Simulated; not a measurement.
According to the unnamed program at the PBEsol level (PAW), CeN in the rock salt structure (Fm-3m) relaxes to a = 4.989 Å. Ce has 6 nearest neighbours from 2.49 Å (octahedral); N has 6 nearest neighbours from 2.49 Å (octahedral). Its formation energy from the elements is -1.55 eV/atom, with no fitted shifts.

Electronic character: metallic (no gap). Gap from PBEsol with spin–orbit coupling: none (metallic). The magnetic state found is non-magnetic (starting moments vanished).

An equation-of-state fit gives a bulk modulus of 1680 kbar. The relaxed-ion elastic constants in GPa are C11 = 301, C12 = 98.5, C44 = 67.6. The elastic constants imply a Debye temperature near 414 K. Bader charges are Ce +1.63, N -1.63 e.

Measured, for comparison: B₀ (GPa) 135 [room temperature; sources disagree; as given in Morten B. Nielsen, Davide Ceresoli, Jens-Erik Jørgensen et al., Journal of Applied Physics (2017), arXiv:1701.04237] against 168; ΔH_f (eV/atom) -1.69 [room temperature; 298 K; as given in Amanda Wang, Ryan Kingsbury, Matthew McDermott et al., Scientific Reports (2021), doi:10.1038/s41598-021-94550-5] against -1.55. The calculation is for a static lattice.

The workflow started from an entry of the Crystallography Open Database (COD). Its standing as an ambient phase is unchecked. Symmetry was held in the PBEsol relaxation; its stability against distortions is not shown here. The workflow began spin-polarised and lost its moments. The cell computed holds one magnetic atom, so no antiferromagnetic order was within reach. The 4f shell is in the valence. No Hubbard U is applied. As this level gives no gap, shear constants depend on the k-mesh and smearing (Fermi–Dirac, 0.1 eV here). On the denser mesh and wider smearing of the elastic run this cell carries a stress of 0.7 GPa. The references are the lowest solids computed at this level, not always the standard phases (solids in place of the gases). Scalar-relativistic: spin–orbit coupling is off unless named, which matters more the heavier the elements.

Potentials: the later of the program's two PAW sets.
